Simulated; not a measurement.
CuAu: computed property card

CuAu:
```
CuAu
1.0
    2.76498     0.00000     0.00000
    0.00000     2.76498     0.00000
    0.00000     0.00000     3.60375
Cu Au
1 1
Direct
  0.50000   0.50000   0.50000
  0.00000   0.00000   0.00000
```

Space group P4/mmm (No. 123), L1₀ or tetragonal B2; conventional cell a = b = 2.765 Å, c = 3.604 Å, α = β = γ = 90.00°.

Method: LDA in a plane-wave PAW code. The cell and atoms are relaxed at this level. Other levels are named where they apply.

### Cell and energy

```json
{
  "volume_per_atom": "13.78 Å³",
  "density": "15.70 g/cm³",
  "Formation energy from the elements (no fitted shifts)": "-0.052 eV/atom"
}
```

### Electronic structure

```json
{
 "electronic_character": "metallic (no gap)",
 "Density of states at the Fermi level": "0.28 states/eV per atom (mean over ±0.08 eV)"
}
```

### Mechanics

```json
{
  "Bulk modulus (Birch–Murnaghan fit)": "189 GPa",
  "Pressure derivative B′": "5.4",
  "Elastic constants (relaxed ions, GPa)": "C11 = 244, C12 = 164, C13 = 176, C33 = 207, C44 = 73.5, C66 = 40.4",
  "mechanical_stability": "stable (all eigenvalues of C positive)",
  "hill_bulk_and_shear_moduli": "191 and 44.1 GPa",
  "Young's modulus": "123 GPa",
  "Poisson's ratio": "0.39",
  "debye_temperature_from_the_elastic_constants": "235 K"
}
```

### Phonons

```json
{
  "highest_zone_centre_frequency": "212 cm⁻¹",
  "zone_centre_stability": "no imaginary mode at Γ"
}
```

Measured values beside these (the calculation is for a static lattice, so differences also hold thermal and zero-point effects unless the basis says static lattice):

```tsv
quantity	measured	LDA	basis and source
ΔH_f (eV/atom)	-0.09	-0.05	room temperature; 320 K; as given in Niraj K. Nepal, Santosh Adhikari, Jefferson E. Bates et al., Physical review. B. (2019), arXiv:1905.09348
```

The LDA relaxation kept the symmetry of its start. No spin polarisation was allowed. As this level gives no gap, shear constants depend on the k-mesh and smearing (Fermi–Dirac, 0.1 eV here). As this level gives no gap, phonon frequencies hold no LO–TO term and depend on the k-mesh and smearing (Fermi–Dirac, 0.1 eV here). Axis ratios of metals converge slowly with the k-mesh, so a and c are less sure than the volume. On the denser mesh and wider smearing of the elastic run this cell carries a stress of 0.4 GPa. The references are the lowest solids computed at this level, not always the standard phases. Spin–orbit coupling is left out wherever it is not named.

Potentials: the later of the program's two PAW sets.
